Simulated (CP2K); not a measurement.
# C3H8 (propane): AM1

What is the energy change on altering one bond length of C3H8 (propane) at AM1? 

Program for the calculation: CP2K 2026.2.

1 further run of the same task is left out (it didn't finish).

**Measured values to compare with.**

NIST CCCBDB quotes, for the gas: dipole moment 0.08 D.

The runs below are set against these values where they give the same quantity.

### 1 Starting point

C3H8 has 11 atoms, charge 0, and is taken as a singlet. As SMILES, `CCC`. The shape is that of a PBE0-D4/def2-TZVP optimisation.

Bond lengths: C1–C2 1.519 Å, C2–C3 1.519 Å, C1–H4 1.094 Å, C1–H5 1.094 Å, C1–H6 1.093 Å, C2–H7 1.095 Å, C2–H8 1.095 Å, C3–H9 1.093 Å, C3–H10 1.094 Å, C3–H11 1.094 Å. Some angles: C1–C2–C3 112.7°, C1–C2–H7 109.5°, C1–C2–H8 109.5°, C3–C2–H7 109.5°, C3–C2–H8 109.5°, C2–C1–H4 111.1°, C2–C1–H5 111.1°, C2–C1–H6 111.7°, C2–C3–H9 111.7°, C2–C3–H10 111.0°.

### 2 The energy at AM1

molecule.xyz reads:

```xyz
11

C     -0.832500     0.724300    -0.658500
C     -0.124000     0.185100     0.572600
C      0.924300    -0.861400     0.234500
H     -1.340400    -0.077400    -1.202300
H     -0.122300     1.189000    -1.348600
H     -1.581700     1.475200    -0.396800
H      0.347000     1.012100     1.114700
H     -0.861000    -0.244700     1.259400
H      1.423000    -1.237800     1.130800
H      1.692700    -0.448800    -0.425700
H      0.475000    -1.715700    -0.280200
```

qs.inp reads:

```
&GLOBAL
 PROJECT qs
 RUN_TYPE ENERGY
 PRINT_LEVEL MEDIUM
&END GLOBAL

&FORCE_EVAL
 METHOD QS
 &DFT
  CHARGE 0
  MULTIPLICITY 1
  # Quickstep
  &QS
   METHOD AM1
   EPS_DEFAULT 1.0E-10
   &SE
    &COULOMB
     CUTOFF [angstrom] 50
     RC_RANGE [angstrom] 0
    &END COULOMB
    &EXCHANGE
     CUTOFF [angstrom] 50
     RC_RANGE [angstrom] 0
    &END EXCHANGE
   &END SE
  &END QS
  &POISSON
   PERIODIC NONE
   POISSON_SOLVER ANALYTIC
  &END POISSON
  # SCF settings
  &SCF
   SCF_GUESS ATOMIC
   EPS_SCF 1.0E-07
   MAX_SCF 50
   &OT ON
    MINIMIZER CG
    PRECONDITIONER FULL_SINGLE_INVERSE
   &END OT
   &OUTER_SCF
    EPS_SCF 1.0E-07
    MAX_SCF 10
   &END OUTER_SCF
  &END SCF
  &PRINT
   &MOMENTS
    PERIODIC F
    REFERENCE COM
    MAX_MOMENT 1
   &END MOMENTS
   &MO_CUBES
    NLUMO 3
    NHOMO -1
    WRITE_CUBE F
   &END MO_CUBES
   &HIRSHFELD OFF
   &END HIRSHFELD
  &END PRINT
 &END DFT
 &SUBSYS
  # vacuum box
  &CELL
   ABC [angstrom] 19.3 19.2 18.6
   PERIODIC NONE
  &END CELL
  &TOPOLOGY
   COORD_FILE_NAME molecule.xyz
   COORD_FILE_FORMAT XYZ
   &CENTER_COORDINATES
   &END CENTER_COORDINATES
  &END TOPOLOGY
 &END SUBSYS
&END FORCE_EVAL
```

The run is started by

```bash
OMP_NUM_THREADS=1 cp2k.psmp qs.inp > qs.out
```

The log of the run:

```text
CP2K| version string:                                       CP2K version 2026.2
[...]
 GLOBAL| Method name                                                        CP2K
[...]
 GLOBAL| Run type                                                         ENERGY
[...]
                             - Atoms:                                         11
[...]
                             - Spherical basis functions:                     20
[...]
 Number of electrons:                                                         20
[...]
     1 OT CG       0.80E-01    0.0     0.33511225       -13.9988658197 -1.40E+01
[...]
     9 OT CG       0.35E+00    0.0     0.00000008       -18.1864071755 -3.58E-12
  *** SCF run converged in     9 steps ***
  Core-core repulsion energy [eV]:                           1144.04919944090943
  Core Hamiltonian energy [eV]:                              -738.44532770398632
  Two-electron integral energy [eV]:                        -1800.96235672073772
  Electronic energy [eV]:                                   -1638.92650606435518
  Total energy [eV]:                                         -494.87730662344569
  Atomic reference energy [eV]:                               493.92512259959454
  Heat of formation [kcal/mol]:                               -21.95788696650945
[...]
 SE_DIPOLE| Moment [Debye]         -0.00199527       0.00294213       0.00921627
 SE_DIPOLE| Derivative [a.u.]       0.00000000       0.00000000       0.00000000
 *** WARNING in qs_scf_post_se.F:140 :: Printing of MO cube files not ***
 *** implemented for Semi-Empirical method.                           ***
 ENERGY| Total FORCE_EVAL ( QS ) energy [hartree]            -18.186407175473740
[...]
```

Wall time 1.9 s (1 thread of Intel Xeon Platinum 8259CL at 2.50GHz (Skylake/Cascade Lake), shared host); peak memory 0.19 GiB.

### 3 The distorted shape, same level

molecule.xyz reads:

```xyz
11

C     -0.233118     0.123558    -0.867868
C      0.475382    -0.415642     0.363232
C      1.523682    -1.462142     0.025132
H     -0.741018    -0.678142    -1.411668
H      0.477082     0.588258    -1.557968
H     -1.581700     1.475200    -0.396800
H      0.946382     0.411358     0.905332
H     -0.261618    -0.845442     1.050032
H      2.022382    -1.838542     0.921432
H      2.292082    -1.049542    -0.635068
H      1.074382    -2.316442    -0.489568
```

molecule.inp reads:

```
&GLOBAL
    PROJECT_NAME molecule
    RUN_TYPE ENERGY
    PRINT_LEVEL MEDIUM
&END

&FORCE_EVAL
    METHOD QS
    &DFT
        CHARGE 0
        MULTIPLICITY 1
        ! Quickstep
        &QS
            METHOD AM1
            EPS_DEFAULT 1.0E-10
            &SE
                &COULOMB
                    CUTOFF [angstrom] 50
                    RC_RANGE [angstrom] 0
                &END
                &EXCHANGE
                    CUTOFF [angstrom] 50
                    RC_RANGE [angstrom] 0
                &END
            &END
        &END
        &POISSON
            PERIODIC NONE
            POISSON_SOLVER ANALYTIC
        &END
        ! self-consistent field
        &SCF
            SCF_GUESS ATOMIC
            EPS_SCF 1.0E-07
            MAX_SCF 50
            &OT ON
                MINIMIZER CG
                PRECONDITIONER FULL_SINGLE_INVERSE
            &END
            &OUTER_SCF
                EPS_SCF 1.0E-07
                MAX_SCF 10
            &END
        &END
        &PRINT
            &MOMENTS
                PERIODIC F
                REFERENCE COM
                MAX_MOMENT 1
            &END
            &MO_CUBES
                NLUMO 3
                NHOMO -1
                WRITE_CUBE F
            &END
            &HIRSHFELD OFF
            &END
        &END
    &END
    &SUBSYS
        &CELL
            ABC [angstrom] 19.9 19.8 18.6
            PERIODIC NONE
        &END
        &TOPOLOGY
            COORD_FILE_NAME molecule.xyz
            COORD_FILE_FORMAT XYZ
            &CENTER_COORDINATES
            &END
        &END
    &END
&END
```

The run is started by

```bash
OMP_NUM_THREADS=1 cp2k.psmp -i molecule.inp > molecule.out 2>&1
```

The log of the run:

```text
CP2K| version string:                                       CP2K version 2026.2
[...]
 GLOBAL| Method name                                                        CP2K
[...]
 GLOBAL| Run type                                                         ENERGY
[...]
                             - Atoms:                                         11
[...]
                             - Spherical basis functions:                     20
[...]
 Number of electrons:                                                         20
[...]
     1 OT CG       0.80E-01    0.0     0.32643910       -14.2008618593 -1.42E+01
[...]
    10 OT CG       0.30E+00    0.0     0.00000007       -18.0353902029 -8.60E-13
  *** SCF run converged in    10 steps ***
  Core-core repulsion energy [eV]:                           1114.62939192844692
  Core Hamiltonian energy [eV]:                              -732.08308193431571
  Two-electron integral energy [eV]:                        -1746.62847161785180
  Electronic energy [eV]:                                   -1605.39731774324150
  Total energy [eV]:                                         -490.76792581479469
  Atomic reference energy [eV]:                               493.92512259959454
  Heat of formation [kcal/mol]:                                72.80669323905450
[...]
 SE_DIPOLE| Moment [Debye]         -0.26547759       0.25840154       0.02709612
 SE_DIPOLE| Derivative [a.u.]       0.00000000       0.00000000       0.00000000
 *** WARNING in qs_scf_post_se.F:140 :: Printing of MO cube files not ***
 *** implemented for Semi-Empirical method.                           ***
 ENERGY| Total FORCE_EVAL ( QS ) energy [hartree]            -18.035390202933371
[...]
```

Wall time 2 s (1 thread of Intel Xeon Platinum 8259CL at 2.50GHz (Skylake/Cascade Lake), shared host); peak memory 0.19 GiB.

### 4 Results

At AM1:

| quantity | value |
| --- | --- |
| first shape: total energy | -18.18641 Eh |
| first shape: dipole moment | 0.01 D |
| first shape: heat of formation | -22.0 kcal/mol |
| distorted shape: total energy | -18.03539 Eh |
| distorted shape: dipole moment | 0.37 D |
| distorted shape: heat of formation | 72.8 kcal/mol |
| energy change with the C1–H6 bond stretched from 1.093 to 1.967 Å | 4.109 eV |

In words: One bond (distorted shape) is far stretched, which a spin-restricted single reference describes badly. With the C1–H6 bond stretched from 1.093 to 1.967 Å the energy rises by 4.11 eV (396 kJ/mol). The first shape isn't relaxed at this level, so the change isn't measured from a minimum. A restricted reference can't describe the breaking bond well at this length. The measured dipole moment is 0.08 D (NIST CCCBDB); the computed value is 0.07 D (88 %) too low.
